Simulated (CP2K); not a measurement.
# N2O (nitrous oxide) at AM1

Aim: the energy change on altering one bond length of N2O (nitrous oxide) at AM1, from 2 runs. 

Program for the calculation: CP2K 2026.2.

5 further runs of the same task are left out: 3 that didn't finish, 2 set aside as unsound or not needed.

**What was measured.**

NIST CCCBDB quotes, for the gas: dipole moment 0.17 D.

How close the calculation comes is told below.

### 1 The molecule

The species is N2O (3 atoms), meant as a singlet with charge 0. As SMILES, `N#[N+][O-]`. Geometry: relaxed at PBE0-D4/def2-TZVP.

Bond lengths: N1–N2 1.118 Å, N2–O3 1.174 Å. Angles: N1–N2–O3 180.0°.

### 2 The energy at AM1

calc.inp reads:

```
&GLOBAL
  PROJECT calc
  RUN_TYPE ENERGY
  PRINT_LEVEL MEDIUM
&END GLOBAL

&FORCE_EVAL
  METHOD Quickstep
  &DFT
    &QS
      METHOD AM1
      EPS_DEFAULT 1.0E-10
      &SE
        &COULOMB
          CUTOFF [angstrom] 50
          RC_RANGE [angstrom] 0
        &END COULOMB
        &EXCHANGE
          CUTOFF [angstrom] 50
          RC_RANGE [angstrom] 0
        &END EXCHANGE
      &END SE
    &END QS
    &POISSON
      PERIODIC NONE
      POISSON_SOLVER ANALYTIC
    &END POISSON
    &SCF
      SCF_GUESS ATOMIC
      EPS_SCF 1.0E-06
      MAX_SCF 40
      &OT
        MINIMIZER DIIS
        PRECONDITIONER FULL_SINGLE_INVERSE
      &END OT
      &OUTER_SCF
        EPS_SCF 1.0E-06
        MAX_SCF 10
      &END OUTER_SCF
    &END SCF
    &PRINT
      &MOMENTS
        PERIODIC F
        REFERENCE COM
        MAX_MOMENT 1
      &END MOMENTS
      &MO_CUBES
        NLUMO 3
        NHOMO -1
        WRITE_CUBE F
      &END MO_CUBES
      &HIRSHFELD OFF
      &END HIRSHFELD
    &END PRINT
  &END DFT
  &SUBSYS
    &CELL
      ABC 11 12 10.3
      PERIODIC NONE
    &END CELL
    &COORD
      N     -0.511700     1.001300    -0.167900
      N     -0.008400     0.016500    -0.002800
      O      0.520100    -1.017800     0.170700
    &END COORD
    &TOPOLOGY
      &CENTER_COORDINATES
      &END CENTER_COORDINATES
    &END TOPOLOGY
  &END SUBSYS
&END FORCE_EVAL
```

The run is started by

```bash
$ OMP_NUM_THREADS=1 cp2k.psmp -i calc.inp -o calc.out
```

The program printed:

```text
CP2K| version string:                                       CP2K version 2026.2
[...]
 GLOBAL| Method name                                                        CP2K
[...]
 GLOBAL| Run type                                                         ENERGY
[...]
                             - Atoms:                                          3
[...]
                             - Spherical basis functions:                     12
[...]
 Number of electrons:                                                         16
[...]
     1 OT DIIS     0.80E-01    0.0     0.51924580       -24.0857536931 -2.41E+01
[...]
     7 OT DIIS     0.80E-01    0.0     0.00000097       -26.9026057398 -1.22E-10
  *** SCF run converged in     7 steps ***
  Core-core repulsion energy [eV]:                            721.41170311514952
  Core Hamiltonian energy [eV]:                             -1198.78831991492598
  Two-electron integral energy [eV]:                         -509.36102945266879
  Electronic energy [eV]:                                   -1453.46883464126040
  Total energy [eV]:                                         -732.05713152611099
  Atomic reference energy [eV]:                               733.29801526139352
  Heat of formation [kcal/mol]:                                28.61546099850690
[...]
 SE_DIPOLE| Moment [Debye]          0.29964792      -0.58655625       0.09845989
 SE_DIPOLE| Derivative [a.u.]       0.00000000       0.00000000       0.00000000
 *** WARNING in qs_scf_post_se.F:140 :: Printing of MO cube files not ***
 *** implemented for Semi-Empirical method.                           ***
 ENERGY| Total FORCE_EVAL ( QS ) energy [hartree]            -26.902605739756581
[...]
```

It took 1.1 s on 1 thread of Intel Xeon 6975P-C (Granite Rapids), shared host; peak memory 0.19 GiB.

### 3 The distorted shape at the same level

calc.inp reads:

```
&GLOBAL
  PROJECT_NAME calc
  RUN_TYPE ENERGY
  PRINT_LEVEL MEDIUM
&END

&FORCE_EVAL
  METHOD QS
  &DFT
    # Quickstep
    &QS
      METHOD AM1
      EPS_DEFAULT 1.0E-10
      &SE
        &COULOMB
          CUTOFF [angstrom] 50
          RC_RANGE [angstrom] 0
        &END
        &EXCHANGE
          CUTOFF [angstrom] 50
          RC_RANGE [angstrom] 0
        &END
      &END
    &END
    # cluster boundary conditions
    &POISSON
      PERIODIC NONE
      POISSON_SOLVER ANALYTIC
    &END
    # SCF settings
    &SCF
      SCF_GUESS ATOMIC
      EPS_SCF 1.0E-06
      MAX_SCF 40
      &OT
        MINIMIZER DIIS
        PRECONDITIONER FULL_SINGLE_INVERSE
      &END
      &OUTER_SCF
        EPS_SCF 1.0E-06
        MAX_SCF 10
      &END
    &END
    &PRINT
      &MOMENTS
        PERIODIC F
        REFERENCE COM
        MAX_MOMENT 1
      &END
      &MO_CUBES
        NLUMO 3
        NHOMO -1
        WRITE_CUBE F
      &END
      &HIRSHFELD OFF
      &END
    &END
  &END
  # structure
  &SUBSYS
    # box in angstrom
    &CELL
      ABC 11 11.9 10.3
      PERIODIC NONE
    &END
    &COORD
      N     -0.461374     0.902827    -0.151391
      N     -0.008400     0.016500    -0.002800
      O      0.520100    -1.017800     0.170700
    &END
    &TOPOLOGY
      &CENTER_COORDINATES
      &END
    &END
  &END
&END
```

The run is started by

```bash
$ OMP_NUM_THREADS=1 cp2k.psmp -i calc.inp > calc.out 2>&1
```

The program printed:

```text
CP2K| version string:                                       CP2K version 2026.2
[...]
 GLOBAL| Method name                                                        CP2K
[...]
 GLOBAL| Run type                                                         ENERGY
[...]
                             - Atoms:                                          3
[...]
                             - Spherical basis functions:                     12
[...]
 Number of electrons:                                                         16
[...]
     1 OT DIIS     0.80E-01    0.0     0.53742418       -23.7909402072 -2.38E+01
[...]
     8 OT DIIS     0.80E-01    0.0     0.00000091       -26.8471765211 -1.45E-10
  *** SCF run converged in     8 steps ***
  Core-core repulsion energy [eV]:                            749.51750396391913
  Core Hamiltonian energy [eV]:                             -1206.32342057158917
  Two-electron integral energy [eV]:                         -547.48581834420872
  Electronic energy [eV]:                                   -1480.06632974369381
  Total energy [eV]:                                         -730.54882577977446
  Atomic reference energy [eV]:                               733.29801526139352
  Heat of formation [kcal/mol]:                                63.39782056282694
[...]
 SE_DIPOLE| Moment [Debye]          0.50137006      -0.98135543       0.16469649
 SE_DIPOLE| Derivative [a.u.]       0.00000000       0.00000000       0.00000000
 *** WARNING in qs_scf_post_se.F:140 :: Printing of MO cube files not ***
 *** implemented for Semi-Empirical method.                           ***
 ENERGY| Total FORCE_EVAL ( QS ) energy [hartree]            -26.847176521077831
[...]
```

Run time: 1.1 s. Hardware: 1 thread of Intel Xeon 6975P-C (Granite Rapids), shared host; peak memory 0.18 GiB.

### 4 Results

Level: AM1.

| quantity | value |
| --- | --- |
| first shape: total energy | -26.90261 Eh |
| first shape: dipole moment | 0.67 D |
| first shape: heat of formation | 28.6 kcal/mol |
| distorted shape: total energy | -26.84718 Eh |
| distorted shape: dipole moment | 1.11 D |
| distorted shape: heat of formation | 63.4 kcal/mol |
| energy change with the N1–N2 bond shortened from 1.118 to 1.006 Å | 1.508 eV |

What this shows: With the N1–N2 bond shortened from 1.118 to 1.006 Å the energy rises by 1.51 eV (146 kJ/mol). The first shape isn't relaxed at this level, so the change isn't measured from a minimum. The measured dipole moment is 0.17 D (NIST CCCBDB); the computed value is 0.50 D (292 %) too high.
